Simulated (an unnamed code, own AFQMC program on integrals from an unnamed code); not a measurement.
# CH2Al (doublet): AFQMC on the coupled-cluster ladder at scale of all distances = 2.399, cc-pVDZ

How near does AFQMC come to the top of the ladder for CH2Al (doublet)?

Program: unnamed code, Gaussian basis, and an in-house AFQMC program on its integrals; all values are calculated. Level of theory: cc-pVDZ, frozen cores. These are calculated values, not measurements.

Plan: PBE (unrestricted); r2SCAN (unrestricted); PBE0 (unrestricted); B3LYP (unrestricted); wB97M-V (unrestricted); B2PLYP (unrestricted); CCSD(T) on UHF; CCSDT(Q) on UHF; Phaseless AFQMC, CISD trial on UHF; Phaseless AFQMC, single-determinant trial on UHF.

## 1. The system

The geometry derives from a PBE0/def2-TZVP stationary point (not a proven minimum). All distances are scaled together.

4 atoms, charge 0, spin multiplicity 2.

Atoms are counted from 1 here; the program's logs count them from 0.

No contacts short enough for the rule that draws bonds.

## 2. PBE (unrestricted)

in.yaml

```yaml
crystal:
  periodic: [false, false, false]
  atoms:
    - {symbol: Al, position_ang: [0.000000, 0.000000, 1.691196]}
    - {symbol: C, position_ang: [0.000000, 0.000000, -3.036544]}
    - {symbol: H, position_ang: [0.000000, -2.149811, -4.543951]}
    - {symbol: H, position_ang: [0.000000, 2.149811, -4.543951]}
basis:
  gaussian: {orbitals: cc-pVDZ}
magnetization: {spin_polarized: true, initial_magnetization: 1}
hamiltonian: {xc: {name: PBE}}
output: {orbitals: {seedname: orbitals}}
```

On the command line:

```sh
dft run in.yaml --threads 1 --pin off --events-out ev --progress --plain --max-ram 1382MiB
```

What it wrote:

```text
Functional definition: PBE
  name "PBE"
  cite "Perdew, Burke & Ernzerhof, Phys. Rev. Lett. 77, 3865 (1996) doi:10.1103/PhysRevLett.77.3865"
  parent pbe
  parameter kappa = 0.804
  parameter beta = 0.06672455060314922
  exchange = pbe_x(kappa = kappa, mu = beta*pi^2/3)
  correlation = pbe_c(beta = beta)
549 factors; their error is unknown
mean field evaluation 1: about -7644.4406 eV, gradient 9.2e0 eV
mean field evaluation 2: about -7534.6081 eV, gradient 5.0e1 eV
mean field evaluation 4: about -7548.3028 eV, gradient 4.7e1 eV
mean field evaluation 8: about -7647.2655 eV, gradient 1.1e0 eV
mean field evaluation 16: about -7647.5853 eV, gradient 1.5e-2 eV
mean field evaluation 32: about -7638.9730 eV, gradient 2.6e1 eV
mean field evaluation 64: about -7646.6421 eV, gradient 5.1e0 eV
mean field evaluation 96: about -7646.9457 eV, gradient 1.2e-2 eV
mean field evaluation 128: about -7647.5527 eV, gradient 1.5e-1 eV
mean field evaluation 160: about -7647.5583 eV, gradient 1.0e-1 eV
mean field evaluation 192: about -7640.6595 eV, gradient 1.1e1 eV
mean field evaluation 224: about -7646.2010 eV, gradient 3.9e0 eV
mean field evaluation 256: about -7647.1460 eV, gradient 7.1e-1 eV
mean field -7647.58530369 eV, -281.0435761911 hartree, gradient 4.2e-6 eV, S^2 2.268835; 18 other end points of the search recorded, 0 dependent functions left out
reference -7647.58535743 eV, -281.0435781659 hartree; 11, 10 occupied and 31, 32 virtual orbitals, 549 factors
Total energy: -7647.58535743 eV, -281.0435781659 hartree
```

Wall time 15 s (1 thread of Intel Xeon Platinum 8259CL at 2.50GHz (Skylake/Cascade Lake), shared host).

From the report: ⟨S²⟩ of the determinant 2.269 (pure doublet: 0.75). The determinant is far from a pure spin state, so its energy mixes those of several spin states (harmless only where they are near-degenerate, as at dissociation).

## 3. r2SCAN (unrestricted)

Changes to in.yaml since step 2:

```diff
@@ -10,3 +10,2 @@
 magnetization: {spin_polarized: true, initial_magnetization: 1}
-hamiltonian: {xc: {name: PBE}}
-output: {orbitals: {seedname: orbitals}}
+hamiltonian: {xc: {name: r2SCAN}}
```

The command is unchanged.

What it wrote, shortened:

```text
Functional definition: r2SCAN
  name "r2SCAN"
  cite "Furness, Kaplan, Ning, Perdew & Sun, J. Phys. Chem. Lett. 11, 8208 (2020) doi:10.1021/acs.jpclett.0c02405"
  cite "Furness, Kaplan, Ning, Perdew & Sun, J. Phys. Chem. Lett. 11, 9248 (2020) doi:10.1021/acs.jpclett.0c03077"
  parent r2scan
[...]
549 factors; their error is unknown
[...]
mean field -7651.35712952 eV, -281.1821882336 hartree, gradient 7.2e-6 eV, S^2 2.424038; 19 other end points of the search recorded, 0 dependent functions left out
reference -7651.35714765 eV, -281.1821889000 hartree; 11, 10 occupied and 31, 32 virtual orbitals, 549 factors
Total energy: -7651.35714765 eV, -281.1821889000 hartree
```

Wall time 40 s (1 thread of Intel Xeon Platinum 8259CL at 2.50GHz (Skylake/Cascade Lake), shared host).

From the report: ⟨S²⟩ of the determinant 2.424 (pure doublet: 0.75). The determinant is far from a pure spin state, so its energy mixes those of several spin states (harmless only where they are near-degenerate, as at dissociation).

## 4. PBE0 (unrestricted)

Changes to in.yaml since step 3:

```diff
@@ -10,2 +10,3 @@
 magnetization: {spin_polarized: true, initial_magnetization: 1}
-hamiltonian: {xc: {name: r2SCAN}}
+hamiltonian: {xc: {name: PBE0}}
+output: {orbitals: {seedname: orbitals}}
```

Same command.

What it wrote, shortened:

```text
Functional definition: PBE0
  name "PBE0"
  cite "Adamo & Barone, J. Chem. Phys. 110, 6158 (1999) doi:10.1063/1.478522"
  cite "Perdew, Burke & Ernzerhof, Phys. Rev. Lett. 77, 3865 (1996) doi:10.1103/PhysRevLett.77.3865"
  parent pbe
[...]
403 factors; integrals over basis functions are off by at most 4.1e-4 eV
[...]
mean field -7648.13661374 eV, -281.0638364616 hartree, gradient 2.7e-6 eV, S^2 2.547316; 21 other end points of the search recorded, 0 dependent functions left out
reference -7648.13665314 eV, -281.0638379097 hartree; 11, 10 occupied and 31, 32 virtual orbitals, 403 factors
Total energy: -7648.13665314 eV, -281.0638379097 hartree
```

It took 23 s on 1 thread of Intel Xeon Platinum 8259CL at 2.50GHz (Skylake/Cascade Lake), shared host.

From the report: ⟨S²⟩ of the determinant 2.547 (pure doublet: 0.75). The determinant is far from a pure spin state, so its energy mixes those of several spin states (harmless only where they are near-degenerate, as at dissociation).

## 5. B3LYP (unrestricted)

Changes to in.yaml since step 4:

```diff
@@ -10,3 +10,2 @@
 magnetization: {spin_polarized: true, initial_magnetization: 1}
-hamiltonian: {xc: {name: PBE0}}
-output: {orbitals: {seedname: orbitals}}
+hamiltonian: {xc: {name: B3LYP}}
```

Same command.

What it wrote, shortened:

```text
Functional definition: B3LYP
  name "B3LYP"
  cite "Stephens, Devlin, Chabalowski & Frisch, J. Phys. Chem. 98, 11623 (1994) doi:10.1021/j100096a001"
  cite "Becke, Phys. Rev. A 38, 3098 (1988) doi:10.1103/PhysRevA.38.3098"
  cite "Lee, Yang & Parr, Phys. Rev. B 37, 785 (1988) doi:10.1103/PhysRevB.37.785"
  cite "Vosko, Wilk & Nusair, Can. J. Phys. 58, 1200 (1980) doi:10.1139/p80-159"
[...]
403 factors; integrals over basis functions are off by at most 4.1e-4 eV
[...]
mean field -7653.55090447 eV, -281.2628079762 hartree, gradient 3.2e-6 eV, S^2 2.405917; 18 other end points of the search recorded, 0 dependent functions left out
reference -7653.55122025 eV, -281.2628195810 hartree; 11, 10 occupied and 31, 32 virtual orbitals, 403 factors
Total energy: -7653.55122025 eV, -281.2628195810 hartree
```

Run time: 18 s. Hardware: 1 thread of Intel Xeon Platinum 8259CL at 2.50GHz (Skylake/Cascade Lake), shared host.

From the report: ⟨S²⟩ of the determinant 2.406 (pure doublet: 0.75). The determinant is far from a pure spin state, so its energy mixes those of several spin states (harmless only where they are near-degenerate, as at dissociation).

## 6. wB97M-V (unrestricted)

Changes to in.yaml since step 5:

```diff
@@ -10,2 +10,3 @@
 magnetization: {spin_polarized: true, initial_magnetization: 1}
-hamiltonian: {xc: {name: B3LYP}}
+hamiltonian: {xc: {name: wB97M-V}}
+output: {orbitals: {seedname: orbitals}}
```

Launched as before.

What it wrote, shortened:

```text
Functional definition: wB97M-V
  name "wB97M-V"
  cite "Mardirossian & Head-Gordon, J. Chem. Phys. 144, 214110 (2016) doi:10.1063/1.4952647"
  cite "Becke, J. Chem. Phys. 107, 8554 (1997) doi:10.1063/1.475007"
  cite "Vydrov & Van Voorhis, J. Chem. Phys. 133, 244103 (2010) doi:10.1063/1.3521275"
  # Of w^i u^j: cxij and so on, Table III.
[...]
  gx(w, u) = 1 - cx + cx01*u + cx10*w
  gss(w, u) = css00 + css04*u^4 + css10*w + css20*w^2 + css43*w^4*u^3
  gos(w, u) = cos00 + cos10*w + (cos20 + cos21*u)*w^2 + (cos60 + cos61*u)*w^6
[...]
      + integral(e_c_pw_mod_opposite_spin*gos(b97_w_opposite, b97_u_opposite)) + vv10(b, c)
403 factors; integrals over basis functions are off by at most 4.1e-4 eV
145 factors; integrals over basis functions are off by at most 3.6e-5 eV
[...]
mean field -7651.28334044 eV, -281.1794765352 hartree, gradient 4.7e-6 eV, S^2 2.560680; 12 other end points of the search recorded, 0 dependent functions left out
reference -7651.28338641 eV, -281.1794782245 hartree; 11, 10 occupied and 31, 32 virtual orbitals, 403 factors
Total energy: -7651.28338641 eV, -281.1794782245 hartree
```

Wall time 55 s (1 thread of Intel Xeon Platinum 8259CL at 2.50GHz (Skylake/Cascade Lake), shared host).

From the report: ⟨S²⟩ of the determinant 2.561 (pure doublet: 0.75). The determinant is far from a pure spin state, so its energy mixes those of several spin states (harmless only where they are near-degenerate, as at dissociation).

## 7. B2PLYP (unrestricted)

Changes to in.yaml since step 6:

```diff
@@ -10,3 +10,3 @@
 magnetization: {spin_polarized: true, initial_magnetization: 1}
-hamiltonian: {xc: {name: wB97M-V}}
-output: {orbitals: {seedname: orbitals}}
+hamiltonian: {xc: {name: B2PLYP}}
+correlation: {electrons: outside_noble_gas}
```

The command is unchanged.

What it wrote, shortened:

```text
Functional definition: B2PLYP
  name "B2PLYP"
  cite "Grimme, J. Chem. Phys. 124, 034108 (2006) doi:10.1063/1.2148954"
  cite "Becke, Phys. Rev. A 38, 3098 (1988) doi:10.1103/PhysRevA.38.3098"
  cite "Lee, Yang & Parr, Phys. Rev. B 37, 785 (1988) doi:10.1103/PhysRevB.37.785"
[...]
403 factors; integrals over basis functions are off by at most 4.1e-4 eV
[...]
mean field -7647.40161562 eV, -281.0368257789 hartree, gradient 9.4e-7 eV, S^2 2.638210; 23 other end points of the search recorded, 0 dependent functions left out
6 core orbitals not correlated: weight in the atoms' cores, before any rotation towards them, 1.000 or more for the frozen orbitals, at most 0.000 for the correlated occupied ones
reference -7647.40181090 eV, -281.0368329554 hartree; 5, 4 occupied and 31, 32 virtual orbitals, 403 factors
second order -3.12403282 eV of doubles, -0.00000000 eV of singles
Total energy: -7648.24529976 eV, -281.0678305993 hartree
```

Run time: 36 s. Hardware: 1 thread of Intel Xeon Platinum 8259CL at 2.50GHz (Skylake/Cascade Lake), shared host.

From the report: ⟨S²⟩ of the determinant 2.638 (pure doublet: 0.75). The determinant is far from a pure spin state, so its energy mixes those of several spin states (harmless only where they are near-degenerate, as at dissociation).

(Continued in part 2 of 2.)
